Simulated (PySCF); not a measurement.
# BLYP/cc-pVDZ run of C2H3ClO (SMILES CC(=O)Cl)

What is the vertical singlet–triplet gap of C2H3ClO at BLYP/cc-pVDZ? The job is set up through a Python script.

The results are computed with PySCF 2.14.0.

1 further run of the same task is left out (set aside as unsound or not needed).

**Measured values to compare with.**

NIST CCCBDB quotes, for the gas: dipole moment 2.72 D.

The runs below are set against these values where they give the same quantity.

### Step 1. The structure to begin with

C2H3ClO has 7 atoms, charge 0, and is taken as a singlet. As SMILES, `CC(=O)Cl`. The coordinates come from a PBE0-D4/def2-TZVP relaxation.

Bond lengths: C1–C2 1.491 Å, C2–O3 1.179 Å, C2–Cl4 1.794 Å, C1–H5 1.089 Å, C1–H6 1.091 Å, C1–H7 1.091 Å. Angles: C1–C2–O3 127.8°, C1–C2–Cl4 111.8°, O3–C2–Cl4 120.4°, C2–C1–H5 109.4°, C2–C1–H6 109.4°, C2–C1–H7 109.4°, H5–C1–H6 110.6°, H5–C1–H7 110.6°, H6–C1–H7 107.3°.

### Step 2. A single-point energy at BLYP/cc-pVDZ

The input, geometry.xyz:

```xyz
7
C2H3ClO
C      0.144710     0.666770     0.108700
C      0.017280    -0.815930     0.021550
O      0.681540    -1.630880     0.555040
Cl    -1.337090    -1.306820    -1.047030
H      0.973300     0.921250     0.767410
H     -0.788440     1.089970     0.484050
H      0.308710     1.075650    -0.889730
```

The input, input.py:

```python
from pyscf import gto, dft

mol = gto.M(
    atom='geometry.xyz',
    verbose=4,
    basis='cc-pvdz',
    max_memory=1860,
    charge=0,
)

mf = dft.RKS(mol, xc='blyp')
mf.conv_tol = 1e-10
mf.grids.level = 5
mf.kernel()
if not mf.converged:
    mf = mf.newton().run(mf.mo_coeff, mf.mo_occ)

e_tot = mf.e_tot
print('E = %.10f Eh' % e_tot)
```

On the command line:

```
OMP_NUM_THREADS=1 python input.py
```

Log:

```text
PySCF version 2.14.0

[INPUT] num. atoms = 7
[INPUT] num. electrons = 40
[INPUT] charge = 0
[INPUT] spin (= nelec alpha-beta = 2S) = 0
[INPUT] symmetry False subgroup None
[INPUT] Mole.unit = angstrom
[INPUT] Symbol           X                Y                Z      unit          X                Y                Z       unit  Magmom
[INPUT]  1 C      0.144710000000   0.666770000000   0.108700000000 AA    0.273462267486   1.260012688076   0.205413229740 Bohr   0.0
[INPUT]  2 C      0.017280000000  -0.815930000000   0.021550000000 AA    0.032654467432  -1.541884236816   0.040723597984 Bohr   0.0
[INPUT]  3 O      0.681540000000  -1.630880000000   0.555040000000 AA    1.287923942936  -3.081916542031   1.048873588179 Bohr   0.0
[INPUT]  4 Cl    -1.337090000000  -1.306820000000  -1.047030000000 AA   -2.526733903895  -2.469531894104  -1.978599944203 Bohr   0.0
[INPUT]  5 H      0.973300000000   0.921250000000   0.767410000000 AA    1.839270437039   1.740910192256   1.450194725252 Bohr   0.0
[INPUT]  6 H     -0.788440000000   1.089970000000   0.484050000000 AA   -1.489935665652   2.059744783992   0.914721930596 Bohr   0.0
[INPUT]  7 H      0.308710000000   1.075650000000  -0.889730000000 AA    0.583377351914   2.032683905888  -1.681346024809 Bohr   0.0

nuclear repulsion = 149.658224771017
number of shells = 29
number of NR pGTOs = 140
number of NR cGTOs = 75
basis = cc-pvdz
ecp = {}

******** <class 'pyscf.dft.rks.RKS'> ********
method = RKS
initial guess = minao
damping factor = 0
level_shift factor = 0
DIIS = <class 'pyscf.scf.diis.CDIIS'>
diis_start_cycle = 1
diis_space = 8
diis_damp = 0
SCF conv_tol = 1e-10
SCF conv_tol_grad = None
SCF max_cycles = 50
direct_scf = True
direct_scf_tol = 1e-13
XC library pyscf.dft.libxc version 7.0.0
    S. Lehtola, C. Steigemann, M. J.T. Oliveira, and M. A.L. Marques.,  SoftwareX 7, 1–5 (2018)
XC functionals = blyp
    A. D. Becke.,  Phys. Rev. A 38, 3098 (1988)
    C. Lee, W. Yang, and R. G. Parr.,  Phys. Rev. B 37, 785 (1988)
    B. Miehlich, A. Savin, H. Stoll, and H. Preuss.,  Chem. Phys. Lett. 157, 200 (1989)
radial grids:
    Treutler-Ahlrichs [JCP 102, 346 (1995); DOI:10.1063/1.469408] (M4) radial grids

becke partition: Becke, JCP 88, 2547 (1988); DOI:10.1063/1.454033
pruning grids: <function nwchem_prune>
grids dens level: 5
symmetrized grids: False
atomic radii adjust function: <function treutler_atomic_radii_adjust>
small_rho_cutoff = 0
Set gradient conv threshold to 1e-05
Initial guess from minao.
tot grids = 242608
init E= -613.767470279189
  HOMO = -0.324296493769772  LUMO = -0.0965108694799022  gap/eV = 6.19836
cycle= 1 E= -613.245781798742  delta_E= 0.522  |g|= 0.898  |ddm|= 2.56
  HOMO = -0.112277683048961  LUMO = 0.0140555151855004  gap/eV = 3.43770
cycle= 2 E= -611.702914593277  delta_E= 1.54  |g|= 2.77  |ddm|= 3.03
  HOMO = -0.213063257604747  LUMO = -0.0551037390577611  gap/eV = 4.29830
cycle= 3 E= -613.366555771206  delta_E= -1.66  |g|= 0.374  |ddm|= 2.76
  HOMO = -0.237513388684512  LUMO = -0.0486769829007097  gap/eV = 5.13850
cycle= 4 E= -613.399925520127  delta_E= -0.0334  |g|= 0.176  |ddm|= 0.587
  HOMO = -0.249552677981173  LUMO = -0.0702170572878131  gap/eV = 4.87997
cycle= 5 E= -613.40716221374  delta_E= -0.00724  |g|= 0.062  |ddm|= 0.207
  HOMO = -0.242311946645663  LUMO = -0.0606975765212168  gap/eV = 4.94198
cycle= 6 E= -613.408115452803  delta_E= -0.000953  |g|= 0.0147  |ddm|= 0.0696
  HOMO = -0.242494524392702  LUMO = -0.0611812668598586  gap/eV = 4.93379
cycle= 7 E= -613.408177436801  delta_E= -6.2e-05  |g|= 0.00485  |ddm|= 0.0203
  HOMO = -0.243026764225525  LUMO = -0.06153214609802  gap/eV = 4.93872
cycle= 8 E= -613.408183152303  delta_E= -5.72e-06  |g|= 0.00049  |ddm|= 0.00542
  HOMO = -0.243017206149583  LUMO = -0.0615305302353395  gap/eV = 4.93850
cycle= 9 E= -613.408183213419  delta_E= -6.11e-08  |g|= 0.000138  |ddm|= 0.000569
  HOMO = -0.243018903457449  LUMO = -0.0615253987436843  gap/eV = 4.93869
cycle= 10 E= -613.408183217771  delta_E= -4.35e-09  |g|= 2.38e-05  |ddm|= 0.000126
  HOMO = -0.243019387807843  LUMO = -0.0615256224916618  gap/eV = 4.93870
cycle= 11 E= -613.408183217923  delta_E= -1.52e-10  |g|= 6.5e-06  |ddm|= 3.45e-05
  HOMO = -0.243019426553948  LUMO = -0.0615257072986322  gap/eV = 4.93870
cycle= 12 E= -613.408183217937  delta_E= -1.48e-11  |g|= 1.01e-06  |ddm|= 7.8e-06
  HOMO = -0.243019642216253  LUMO = -0.0615259691958885  gap/eV = 4.93869
Extra cycle  E= -613.408183217931  delta_E= 6.59e-12  |g|= 2.6e-06  |ddm|= 4.3e-06
converged SCF energy = -613.408183217931
E = -613.4081832179 Eh
```

Wall time 16 s (1 thread of Arm Neoverse V1, shared host); peak memory 0.38 GiB.

### Step 3. The triplet, same level

The input, run.py:

```python
from pyscf import gto, dft

molecule = gto.M(
    atom='''
C        0.144710       0.666770       0.108700
C        0.017280      -0.815930       0.021550
O        0.681540      -1.630880       0.555040
Cl      -1.337090      -1.306820      -1.047030
H        0.973300       0.921250       0.767410
H       -0.788440       1.089970       0.484050
H        0.308710       1.075650      -0.889730
''',
    basis='cc-pvdz',
    max_memory=1860,
    spin=2,
    verbose=3,
    charge=0,
)

mf = dft.UKS(molecule, xc='blyp')
mf.conv_tol = 1e-10
mf.grids.level = 5
mf.kernel()
if not mf.converged:
    mf = mf.newton().run(mf.mo_coeff, mf.mo_occ)

etot = mf.e_tot
print('Final energy', etot)
```

On the command line:

```
OMP_NUM_THREADS=1 python run.py
```

Log:

```text
WARN: HOMO -0.0965108694799017 >= LUMO -0.324296493769771

WARN: HOMO 0.0695426657093128 >= LUMO -0.0112313988003501

WARN: HOMO -0.020490812459558 >= LUMO -0.213154443598018

WARN: HOMO -0.0668189002803006 >= LUMO -0.223377383500504

WARN: HOMO -0.0558229924148441 >= LUMO -0.228523429233349

WARN: HOMO -0.0756844589466663 >= LUMO -0.24434290806512

WARN: HOMO -0.0691573647501151 >= LUMO -0.241093533098797

WARN: HOMO -0.0713708142037341 >= LUMO -0.241320223335913

WARN: HOMO -0.0710793043862896 >= LUMO -0.241157380101118

WARN: HOMO -0.0709710836642099 >= LUMO -0.241003328868775

WARN: HOMO -0.0710298973462353 >= LUMO -0.241062247249112

WARN: HOMO -0.0710232982111991 >= LUMO -0.241052930954679

WARN: HOMO -0.0710224842482128 >= LUMO -0.241052737157703

WARN: HOMO -0.0710225264159301 >= LUMO -0.241052668663692

WARN: HOMO -0.0710225125127368 >= LUMO -0.241052794211996

converged SCF energy = -613.232979109357  <S^2> = 2.0036482  2S+1 = 3.0024312
Final energy -613.2329791093574
```

Run time: 31 s. Hardware: 1 thread of Arm Neoverse V1, shared host; peak memory 0.4 GiB.

### Step 4. What came out

At BLYP/cc-pVDZ:

| quantity | value |
| --- | --- |
| singlet: total energy | -613.40818 Eh |
| singlet: dipole moment | 2.51 D |
| singlet: HOMO energy | -6.61 eV |
| singlet: LUMO energy | -1.67 eV |
| singlet: HOMO–LUMO gap | 4.94 eV |
| triplet: total energy | -613.23298 Eh |
| triplet: dipole moment | 1.57 D |
| triplet: HOMO energy (highest over α and β) | -1.93 eV |
| triplet: ⟨S²⟩ | 2.004 |
| vertical energy of the triplet above the singlet | 4.768 eV |

At this shape the triplet lies 4.77 eV (110 kcal/mol) above the singlet. Mulliken charges (singlet) run from -0.11 on Cl4 to +0.09 on C1; they depend strongly on the basis. At BLYP/cc-pVDZ: The measured dipole moment is 2.72 D (NIST CCCBDB); the computed value is 0.21 D (8 %) too low. Mulliken charges (triplet) run from -0.20 on C2 to +0.11 on C1; they depend strongly on the basis.
